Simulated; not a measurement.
AlRu: computed property card

AlRu:
```
CELL_PARAMETERS angstrom
      2.95380     0.00000     0.00000
      0.00000     2.95380     0.00000
      0.00000     0.00000     2.95380
ATOMIC_POSITIONS crystal
  Al 0.00000 0.00000 0.00000
  Ru 0.50000 0.50000 0.50000
```

Space group Pm-3m (No. 221), CsCl type; conventional cell a = 2.9538 Å, b = 2.9538 Å, c = 2.9538 Å, α = 90.00°, β = 90.00°, γ = 90.00°.

Method: LDA (plane waves, PAW). Structure relaxed to zero pressure with the same functional. Other levels are named where they apply.

Cell and energy:

```yaml
volume_per_atom: 12.89 Å³
density: 8.25 g/cm³
Formation energy from the elements (no fitted shifts): -0.65 eV/atom
```

Electronic structure:

```yaml
electronic_character: metallic (no gap)
Density of states at the Fermi level: 0.77 states/eV per atom (mean over ±0.08 eV)
```

Mechanics:

```yaml
Bulk modulus (Birch–Murnaghan fit): 231 GPa
Pressure derivative B′: 4.4
Elastic constants (relaxed ions, GPa): C11 = 358, C12 = 168, C44 = 140
mechanical_stability: stable (all eigenvalues of C positive)
hill_bulk_and_shear_moduli: 232 and 120 GPa
Young's modulus: 306 GPa
Poisson's ratio: 0.28
debye_temperature_from_the_elastic_constants: 539 K
```

Phonons:

```yaml
highest_zone_centre_frequency: 9.74 THz
zone_centre_stability: no imaginary mode at Γ
```

Measured values beside these (the calculation is for a static lattice, so differences also hold thermal and zero-point effects unless the basis says static lattice):

| quantity | measured | LDA | basis and source |
|---|---|---|---|
| ΔH_f (eV/atom) | -0.64 | -0.65 | room temperature; 298 K; as given in Amanda Wang, Ryan Kingsbury, Matthew McDermott et al., Scientific Reports (2021), doi:10.1038/s41598-021-94550-5 |

Symmetry was held in the LDA relaxation. No spin polarisation was allowed. As this level gives no gap, shear constants depend on the k-mesh and smearing (Fermi–Dirac, 0.1 eV here). As this level gives no gap, phonon frequencies hold no LO–TO term and depend on the k-mesh and smearing (Fermi–Dirac, 0.1 eV here). The references are the lowest solids computed at this level, not always the standard phases. Spin–orbit coupling is left out wherever it is not named.

Potentials: the earlier of the program's two PAW sets. The files were generated under PBE; for other functionals the program regenerates the frozen cores, and for LDA and PBEsol the local potential too.
